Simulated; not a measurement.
AlRu: computed property card

AlRu:
```xyz
2
Lattice="2.9538 0.0000 0.0000 0.0000 2.9538 0.0000 0.0000 0.0000 2.9538" Properties=species:S:1:pos:R:3 pbc="T T T"
Al     0.0000     0.0000     0.0000
Ru     1.4769     1.4769     1.4769
```

Space group Pm-3m (No. 221), CsCl type; conventional cell a = b = c = 2.9538 Å, α = β = γ = 90.00°.

Method: DFT-LDA with PAW potentials. The cell and atoms are relaxed at this level. Other levels are named where they apply.

### Cell and energy

```yaml
volume_per_atom: 12.89 Å³
density: 8.25 g/cm³
Formation energy from the elements (no fitted shifts): -0.65 eV/atom
```

### Electronic structure

```yaml
electronic_character: metallic (no gap)
Density of states at the Fermi level: 0.77 states/eV per atom (mean over ±0.08 eV)
```

### Mechanics

```yaml
Bulk modulus (Birch–Murnaghan fit): 231 GPa
Pressure derivative B′: 4.4
Elastic constants (relaxed ions, GPa): C11 = 358, C12 = 168, C44 = 140
mechanical_stability: stable (all eigenvalues of C positive)
hill_bulk_and_shear_moduli: 232 and 120 GPa
Young's modulus: 306 GPa
Poisson's ratio: 0.28
debye_temperature_from_the_elastic_constants: 539 K
```

### Phonons

```yaml
highest_zone_centre_frequency: 325 cm⁻¹
zone_centre_stability: no imaginary mode at Γ
```

Measured values beside these (the calculation is for a static lattice, so differences also hold thermal and zero-point effects unless the basis says static lattice):

```tsv
quantity	measured	LDA	basis and source
ΔH_f (eV/atom)	-0.64	-0.65	room temperature; 298 K; as given in Amanda Wang, Ryan Kingsbury, Matthew McDermott et al., Scientific Reports (2021), doi:10.1038/s41598-021-94550-5
```

The LDA relaxation kept the symmetry of its start. The run is not spin-polarised. As this level gives no gap, shear constants depend on the k-mesh and smearing (Fermi–Dirac, 0.1 eV here). As this level gives no gap, phonon frequencies hold no LO–TO term and depend on the k-mesh and smearing (Fermi–Dirac, 0.1 eV here). The references are the lowest solids computed at this level, not always the standard phases. Scalar-relativistic: spin–orbit coupling is off unless named, which matters more the heavier the elements.

Potentials: the later of the program's two PAW sets.
